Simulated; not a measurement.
# Li₂− (doublet): PBE, r2SCAN, PBE0, B3LYP, wB97M-V, B2PLYP, RPA-PBE over vertical spin and charge gaps, aug-cc-pVTZ, part 2 of 3

Gaussian basis; aug-cc-pVTZ, all electrons in the functionals, frozen cores in the correlation of double hybrids and RPA. The steps go on from the part before.

### Step 13. PBE0, charge 0, triplet

in.yaml reads:

```yaml
crystal:
  periodic: [false, false, false]
  atoms:
    - {symbol: Li, position_ang: [0.000000, 0.000000, 0.000000]}
    - {symbol: Li, position_ang: [0.000000, 0.000000, 3.117600]}
basis:
  gaussian: {orbitals: aug-cc-pVTZ}
magnetization: {spin_polarized: true, initial_magnetization: 2}
hamiltonian: {xc: {name: PBE0}}
output: {orbitals: {seedname: orbitals}}
```

On the command line:

```sh
> dft run in.yaml --threads 1 --pin off --events-out ev --progress --plain --max-ram 2393MiB
```

The program printed (excerpt; [...] marks lines left out):

```text
Functional definition: PBE0
  name "PBE0"
  cite "Adamo & Barone, J. Chem. Phys. 110, 6158 (1999) doi:10.1063/1.478522"
  cite "Perdew, Burke & Ernzerhof, Phys. Rev. Lett. 77, 3865 (1996) doi:10.1103/PhysRevLett.77.3865"
  parent pbe
[...]
308 factors; their error is unknown
[...]
mean field -406.37058188 eV, -14.9338434361 hartree, gradient 6.2e-6 eV, S^2 2.000002; 4 other end points of the search recorded, 0 dependent functions left out
reference -406.37061832 eV, -14.9338447755 hartree; 4, 2 occupied and 88, 90 virtual orbitals, 308 factors
Total energy: -406.37061832 eV, -14.9338447755 hartree
```

Wall time 3.7 s (1 thread of Arm Neoverse V2, shared host).

From the report: ⟨S²⟩ of the determinant 2.000 (pure triplet: 2.00).

From charge -1, doublet: +1.352 eV.

### Step 14. B3LYP, charge -1, doublet

in.yaml reads:

```yaml
crystal:
  periodic: [false, false, false]
  atoms:
    - {symbol: Li, position_ang: [0.000000, 0.000000, 0.000000]}
    - {symbol: Li, position_ang: [0.000000, 0.000000, 3.117600]}
basis:
  gaussian: {orbitals: aug-cc-pVTZ}
total_charge: -1
magnetization: {spin_polarized: true, initial_magnetization: 1}
hamiltonian: {xc: {name: B3LYP}}
```

Same command.

The program printed (excerpt; [...] marks lines left out):

```text
Functional definition: B3LYP
  name "B3LYP"
  cite "Stephens, Devlin, Chabalowski & Frisch, J. Phys. Chem. 98, 11623 (1994) doi:10.1021/j100096a001"
  cite "Becke, Phys. Rev. A 38, 3098 (1988) doi:10.1103/PhysRevA.38.3098"
  cite "Lee, Yang & Parr, Phys. Rev. B 37, 785 (1988) doi:10.1103/PhysRevB.37.785"
  cite "Vosko, Wilk & Nusair, Can. J. Phys. 58, 1200 (1980) doi:10.1139/p80-159"
[...]
308 factors; their error is unknown
[...]
mean field -409.08017718 eV, -15.0334192268 hartree, gradient 1.2e-5 eV, S^2 0.836493; 17 other end points of the search recorded, 0 dependent functions left out
reference -409.08033963 eV, -15.0334251967 hartree; 4, 3 occupied and 88, 89 virtual orbitals, 308 factors
Total energy: -409.08033963 eV, -15.0334251967 hartree
```

Wall time 17 s (1 thread of Arm Neoverse V2, shared host).

From the report: ⟨S²⟩ of the determinant 0.836 (pure doublet: 0.75).

### Step 15. B3LYP, charge -1, quartet

Changes to in.yaml since step 14:

```diff
@@ -8,3 +8,3 @@
 total_charge: -1
-magnetization: {spin_polarized: true, initial_magnetization: 1}
+magnetization: {spin_polarized: true, initial_magnetization: 3}
 hamiltonian: {xc: {name: B3LYP}}
```

Launched as before.

The program printed (excerpt; [...] marks lines left out):

```text
Functional definition: B3LYP
  name "B3LYP"
  cite "Stephens, Devlin, Chabalowski & Frisch, J. Phys. Chem. 98, 11623 (1994) doi:10.1021/j100096a001"
  cite "Becke, Phys. Rev. A 38, 3098 (1988) doi:10.1103/PhysRevA.38.3098"
  cite "Lee, Yang & Parr, Phys. Rev. B 37, 785 (1988) doi:10.1103/PhysRevB.37.785"
  cite "Vosko, Wilk & Nusair, Can. J. Phys. 58, 1200 (1980) doi:10.1139/p80-159"
[...]
308 factors; their error is unknown
[...]
mean field -408.00946910 eV, -14.9940714307 hartree, gradient 4.0e-6 eV, S^2 3.750012; 16 other end points of the search recorded, 0 dependent functions left out
reference -408.00966169 eV, -14.9940785084 hartree; 5, 2 occupied and 87, 90 virtual orbitals, 308 factors
Total energy: -408.00966169 eV, -14.9940785084 hartree
```

Wall time 20 s (1 thread of Arm Neoverse V2, shared host).

From the report: ⟨S²⟩ of the determinant 3.750 (pure quartet: 3.75).

From charge -1, doublet: +1.071 eV.

### Step 16. B3LYP, charge 0, singlet

Changes to in.yaml since step 15:

```diff
@@ -7,4 +7,3 @@
   gaussian: {orbitals: aug-cc-pVTZ}
-total_charge: -1
-magnetization: {spin_polarized: true, initial_magnetization: 3}
+magnetization: {spin_polarized: true, initial_magnetization: 0}
 hamiltonian: {xc: {name: B3LYP}}
```

Same command.

The program printed (excerpt; [...] marks lines left out):

```text
Functional definition: B3LYP
  name "B3LYP"
  cite "Stephens, Devlin, Chabalowski & Frisch, J. Phys. Chem. 98, 11623 (1994) doi:10.1021/j100096a001"
  cite "Becke, Phys. Rev. A 38, 3098 (1988) doi:10.1103/PhysRevA.38.3098"
  cite "Lee, Yang & Parr, Phys. Rev. B 37, 785 (1988) doi:10.1103/PhysRevB.37.785"
  cite "Vosko, Wilk & Nusair, Can. J. Phys. 58, 1200 (1980) doi:10.1139/p80-159"
[...]
308 factors; their error is unknown
[...]
mean field -408.54519375 eV, -15.0137589484 hartree, gradient 2.4e-5 eV, S^2 0.000000; 2 other end points of the search recorded, 0 dependent functions left out
reference -408.54538277 eV, -15.0137658947 hartree; 3, 3 occupied and 89, 89 virtual orbitals, 308 factors
Total energy: -408.54538277 eV, -15.0137658947 hartree
```

It took 3.4 s on 1 thread of Arm Neoverse V2, shared host.

From the report: ⟨S²⟩ of the determinant 0.000 (pure singlet: 0.00).

From charge -1, doublet: +0.535 eV.

### Step 17. B3LYP, charge 0, triplet

Changes to in.yaml since step 16:

```diff
@@ -7,3 +7,3 @@
   gaussian: {orbitals: aug-cc-pVTZ}
-magnetization: {spin_polarized: true, initial_magnetization: 0}
+magnetization: {spin_polarized: true, initial_magnetization: 2}
 hamiltonian: {xc: {name: B3LYP}}
```

The command is unchanged.

The program printed (excerpt; [...] marks lines left out):

```text
Functional definition: B3LYP
  name "B3LYP"
  cite "Stephens, Devlin, Chabalowski & Frisch, J. Phys. Chem. 98, 11623 (1994) doi:10.1021/j100096a001"
  cite "Becke, Phys. Rev. A 38, 3098 (1988) doi:10.1103/PhysRevA.38.3098"
  cite "Lee, Yang & Parr, Phys. Rev. B 37, 785 (1988) doi:10.1103/PhysRevB.37.785"
  cite "Vosko, Wilk & Nusair, Can. J. Phys. 58, 1200 (1980) doi:10.1139/p80-159"
[...]
308 factors; their error is unknown
[...]
mean field -407.71716517 eV, -14.9833294595 hartree, gradient 1.8e-5 eV, S^2 2.000014; 7 other end points of the search recorded, 0 dependent functions left out
reference -407.71740575 eV, -14.9833383004 hartree; 4, 2 occupied and 88, 90 virtual orbitals, 308 factors
Total energy: -407.71740575 eV, -14.9833383004 hartree
```

Wall time 9 s (1 thread of Arm Neoverse V2, shared host).

From the report: ⟨S²⟩ of the determinant 2.000 (pure triplet: 2.00).

From charge -1, doublet: +1.363 eV.

### Step 18. wB97M-V, charge -1, doublet

in.yaml reads:

```yaml
crystal:
  periodic: [false, false, false]
  atoms:
    - {symbol: Li, position_ang: [0.000000, 0.000000, 0.000000]}
    - {symbol: Li, position_ang: [0.000000, 0.000000, 3.117600]}
basis:
  gaussian: {orbitals: aug-cc-pVTZ}
total_charge: -1
magnetization: {spin_polarized: true, initial_magnetization: 1}
hamiltonian: {xc: {name: wB97M-V}}
output: {forces: true, orbitals: {seedname: orbitals}}
```

The command is unchanged.

The program printed:

```text
Functional definition: wB97M-V
  name "wB97M-V"
  cite "Mardirossian & Head-Gordon, J. Chem. Phys. 144, 214110 (2016) doi:10.1063/1.4952647"
  cite "Becke, J. Chem. Phys. 107, 8554 (1997) doi:10.1063/1.475007"
  cite "Vydrov & Van Voorhis, J. Chem. Phys. 133, 244103 (2010) doi:10.1063/1.3521275"
  # Of w^i u^j: cxij and so on, Table III.
  parameter omega = 0.3/bohr
  parameter cx = 0.15
  parameter cx01 = 1.007
  parameter cx10 = 0.259
  parameter css00 = 0.443
  parameter css04 = -1.437
  parameter css10 = -4.535
  parameter css20 = -3.390
  parameter css43 = 4.278
  parameter cos00 = 1.000
  parameter cos10 = 1.358
  parameter cos20 = 2.924
  parameter cos21 = -8.812
  parameter cos60 = -1.390
  parameter cos61 = 9.142
  parameter b = 6.0
  parameter c = 0.01
  gx(w, u) = 1 - cx + cx01*u + cx10*w
  gss(w, u) = css00 + css04*u^4 + css10*w + css20*w^2 + css43*w^4*u^3
  gos(w, u) = cos00 + cos10*w + (cos20 + cos21*u)*w^2 + (cos60 + cos61*u)*w^6
  exchange = spin_sum(e_x_unif_sr(omega)*gx(b97_w, b97_u_x)) + cx*exact_x_sr(omega) + exact_x_lr(omega)
  correlation = spin_sum(e_c_pw_mod_same_spin*gss(b97_w, b97_u_same))
      + integral(e_c_pw_mod_opposite_spin*gos(b97_w_opposite, b97_u_opposite)) + vv10(b, c)
308 factors; their error is unknown
208 factors; integrals over basis functions are off by at most 1.8e-4 eV
mean field evaluation 1: about -407.7885 eV, gradient 1.3e0 eV
mean field evaluation 2: about -407.8572 eV, gradient 4.9e-1 eV
mean field evaluation 4: about -407.8691 eV, gradient 2.4e-1 eV
mean field evaluation 8: about -407.8317 eV, gradient 1.8e-1 eV
mean field evaluation 16: about -407.8325 eV, gradient 2.8e-3 eV
mean field evaluation 32: about -407.7765 eV, gradient 7.5e-1 eV
mean field -407.83246323 eV, -14.9875665849 hartree, gradient 1.9e-5 eV, S^2 0.760841; 4 other end points of the search recorded, 0 dependent functions left out
the calculation of the forces begins
reference -407.83219995 eV, -14.9875569096 hartree; 4, 3 occupied and 88, 89 virtual orbitals, 308 factors
Total energy: -407.83219995 eV, -14.9875569096 hartree
Atom 0 at     0.000000     0.000000     0.000000 Å, force    -0.000000    -0.000000     0.102994 eV/Å
Atom 1 at     0.000000     0.000000     3.117600 Å, force    -0.000000    -0.000000    -0.102994 eV/Å
Dipole moment:    -0.000000    -0.000000     0.000000 e Å
```

It took 21 s on 1 thread of Arm Neoverse V2, shared host; peak memory 0.25 GiB.

From the report: ⟨S²⟩ of the determinant 0.761 (pure doublet: 0.75).

### Step 19. wB97M-V, charge -1, quartet

Changes to in.yaml since step 18:

```diff
@@ -8,3 +8,3 @@
 total_charge: -1
-magnetization: {spin_polarized: true, initial_magnetization: 1}
+magnetization: {spin_polarized: true, initial_magnetization: 3}
 hamiltonian: {xc: {name: wB97M-V}}
```

Launched as before.

The program printed:

```text
Functional definition: wB97M-V
  name "wB97M-V"
  cite "Mardirossian & Head-Gordon, J. Chem. Phys. 144, 214110 (2016) doi:10.1063/1.4952647"
  cite "Becke, J. Chem. Phys. 107, 8554 (1997) doi:10.1063/1.475007"
  cite "Vydrov & Van Voorhis, J. Chem. Phys. 133, 244103 (2010) doi:10.1063/1.3521275"
  # Of w^i u^j: cxij and so on, Table III.
  parameter omega = 0.3/bohr
  parameter cx = 0.15
  parameter cx01 = 1.007
  parameter cx10 = 0.259
  parameter css00 = 0.443
  parameter css04 = -1.437
  parameter css10 = -4.535
  parameter css20 = -3.390
  parameter css43 = 4.278
  parameter cos00 = 1.000
  parameter cos10 = 1.358
  parameter cos20 = 2.924
  parameter cos21 = -8.812
  parameter cos60 = -1.390
  parameter cos61 = 9.142
  parameter b = 6.0
  parameter c = 0.01
  gx(w, u) = 1 - cx + cx01*u + cx10*w
  gss(w, u) = css00 + css04*u^4 + css10*w + css20*w^2 + css43*w^4*u^3
  gos(w, u) = cos00 + cos10*w + (cos20 + cos21*u)*w^2 + (cos60 + cos61*u)*w^6
  exchange = spin_sum(e_x_unif_sr(omega)*gx(b97_w, b97_u_x)) + cx*exact_x_sr(omega) + exact_x_lr(omega)
  correlation = spin_sum(e_c_pw_mod_same_spin*gss(b97_w, b97_u_same))
      + integral(e_c_pw_mod_opposite_spin*gos(b97_w_opposite, b97_u_opposite)) + vv10(b, c)
308 factors; their error is unknown
208 factors; integrals over basis functions are off by at most 1.8e-4 eV
mean field evaluation 1: about -405.3949 eV, gradient 6.6e0 eV
mean field evaluation 2: about -405.1426 eV, gradient 2.1e0 eV
mean field evaluation 4: about -404.5417 eV, gradient 3.2e0 eV
mean field evaluation 8: about -406.1477 eV, gradient 9.3e-3 eV
mean field evaluation 16: about -406.6752 eV, gradient 4.7e-3 eV
mean field evaluation 32: about -406.1477 eV, gradient 9.3e-3 eV
mean field evaluation 64: about -406.5534 eV, gradient 1.3e-1 eV
mean field evaluation 96: about -406.5843 eV, gradient 4.2e-3 eV
mean field evaluation 128: about -406.5887 eV, gradient 1.6e-1 eV
mean field evaluation 160: about -406.3356 eV, gradient 7.7e-1 eV
mean field -406.67524418 eV, -14.9450395693 hartree, gradient 5.4e-6 eV, S^2 3.750025; 16 other end points of the search recorded, 0 dependent functions left out
the calculation of the forces begins
reference -406.67516410 eV, -14.9450366263 hartree; 5, 2 occupied and 87, 90 virtual orbitals, 308 factors
Total energy: -406.67516410 eV, -14.9450366263 hartree
Atom 0 at     0.000000     0.000000     0.000000 Å, force    -0.000000    -0.000000    -0.125666 eV/Å
Atom 1 at     0.000000     0.000000     3.117600 Å, force     0.000000    -0.000000     0.125666 eV/Å
Dipole moment:     0.000000    -0.000000     0.000000 e Å
```

Wall time 1.9 min (1 thread of Arm Neoverse V2, shared host); peak memory 0.3 GiB.

From the report: ⟨S²⟩ of the determinant 3.750 (pure quartet: 3.75).

From charge -1, doublet: +1.157 eV.

### Step 20. wB97M-V, charge 0, singlet

in.yaml reads:

```yaml
crystal:
  periodic: [false, false, false]
  atoms:
    - {symbol: Li, position_ang: [0.000000, 0.000000, 0.000000]}
    - {symbol: Li, position_ang: [0.000000, 0.000000, 3.117600]}
basis:
  gaussian: {orbitals: aug-cc-pVTZ}
magnetization: {spin_polarized: true, initial_magnetization: 0}
hamiltonian: {xc: {name: wB97M-V}}
output: {orbitals: {seedname: orbitals}}
```

Same command.

The program printed (excerpt; [...] marks lines left out):

```text
Functional definition: wB97M-V
  name "wB97M-V"
  cite "Mardirossian & Head-Gordon, J. Chem. Phys. 144, 214110 (2016) doi:10.1063/1.4952647"
  cite "Becke, J. Chem. Phys. 107, 8554 (1997) doi:10.1063/1.475007"
  cite "Vydrov & Van Voorhis, J. Chem. Phys. 133, 244103 (2010) doi:10.1063/1.3521275"
  # Of w^i u^j: cxij and so on, Table III.
[...]
  gx(w, u) = 1 - cx + cx01*u + cx10*w
[...]
      + integral(e_c_pw_mod_opposite_spin*gos(b97_w_opposite, b97_u_opposite)) + vv10(b, c)
308 factors; their error is unknown
208 factors; integrals over basis functions are off by at most 1.8e-4 eV
[...]
mean field -407.52873966 eV, -14.9764049497 hartree, gradient 2.9e-5 eV, S^2 0.000000; 1 other end points of the search recorded, 0 dependent functions left out
reference -407.52878366 eV, -14.9764065667 hartree; 3, 3 occupied and 89, 89 virtual orbitals, 308 factors
Total energy: -407.52878366 eV, -14.9764065667 hartree
```

Wall time 7.5 s (1 thread of Arm Neoverse V2, shared host).

From the report: ⟨S²⟩ of the determinant 0.000 (pure singlet: 0.00).

From charge -1, doublet: +0.303 eV.

### Step 21. wB97M-V, charge 0, triplet

Changes to in.yaml since step 20:

```diff
@@ -7,3 +7,3 @@
   gaussian: {orbitals: aug-cc-pVTZ}
-magnetization: {spin_polarized: true, initial_magnetization: 0}
+magnetization: {spin_polarized: true, initial_magnetization: 2}
 hamiltonian: {xc: {name: wB97M-V}}
```

Launched as before.

The program printed (excerpt; [...] marks lines left out):

```text
Functional definition: wB97M-V
  name "wB97M-V"
  cite "Mardirossian & Head-Gordon, J. Chem. Phys. 144, 214110 (2016) doi:10.1063/1.4952647"
  cite "Becke, J. Chem. Phys. 107, 8554 (1997) doi:10.1063/1.475007"
  cite "Vydrov & Van Voorhis, J. Chem. Phys. 133, 244103 (2010) doi:10.1063/1.3521275"
  # Of w^i u^j: cxij and so on, Table III.
[...]
  gx(w, u) = 1 - cx + cx01*u + cx10*w
[...]
      + integral(e_c_pw_mod_opposite_spin*gos(b97_w_opposite, b97_u_opposite)) + vv10(b, c)
308 factors; their error is unknown
208 factors; integrals over basis functions are off by at most 1.8e-4 eV
[...]
mean field -406.55721959 eV, -14.9407022457 hartree, gradient 4.0e-6 eV, S^2 2.000030; 2 other end points of the search recorded, 0 dependent functions left out
reference -406.55727118 eV, -14.9407041415 hartree; 4, 2 occupied and 88, 90 virtual orbitals, 308 factors
Total energy: -406.55727118 eV, -14.9407041415 hartree
```

It took 7.5 s on 1 thread of Arm Neoverse V2, shared host.

From the report: ⟨S²⟩ of the determinant 2.000 (pure triplet: 2.00).

From charge -1, doublet: +1.275 eV.

[end of part 2 of 3]
